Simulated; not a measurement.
## Property card for PtS

PtS:
Space group P4₂/mmc (No. 131); a = 3.496 Å, b = 3.496 Å, c = 6.111 Å, α = 90.00°, β = 90.00°, γ = 90.00°

```csv
atom,site,symmetry,x,y,z
Pt,2c,mmm.,0.0000,0.5000,0.0000
S,2e,-4m2,0.0000,0.0000,0.2500
```

Space group P4_2/mmc (No. 131); conventional cell a = b = 3.4957 Å, c = 6.1114 Å, α = β = γ = 90.00°.

Method: DFT-r²SCAN with PAW potentials. Structure relaxed to zero pressure with the same functional. Other levels are named where they apply.

### Cell and energy

```json
{
 "volume_per_atom": "18.67 Å³",
 "density": "10.10 g/cm³",
 "Formation energy from the elements (no fitted shifts)": "-0.55 eV/atom"
}
```

### Electronic structure

```json
{
  "band_gap": "0.78 eV (direct)",
  "valence_band_maximum": "at M",
  "conduction_band_minimum": "at M"
}
```

Measured values beside these (the calculation is for a static lattice, so differences also hold thermal and zero-point effects unless the basis says static lattice):

| quantity | measured | r²SCAN | basis and source |
|---|---|---|---|
| gap (eV) | 0.80 | 0.78 (no spin–orbit coupling) | room temperature; as given in M. J. van Setten, M. Giantomassi, X. Gonze et al., Physical review. B. (2017), arXiv:1709.07349 |

The first step of the workflow began from a Materials Project structure, measured or hypothetical; the Crystallography Open Database files this formula in space group No. 131, but the cells were not matched. Its standing as an ambient phase is unchecked. Symmetry was held in the r²SCAN relaxation; its stability against distortions is not shown here. No spin polarisation was allowed. The references are the lowest solids computed at this level, not always the standard phases. Spin–orbit coupling is left out wherever it is not named.

Potentials: the earlier of the program's two PAW sets. The files were generated under PBE; for other functionals the program regenerates the frozen cores, and for LDA and PBEsol the local potential too.
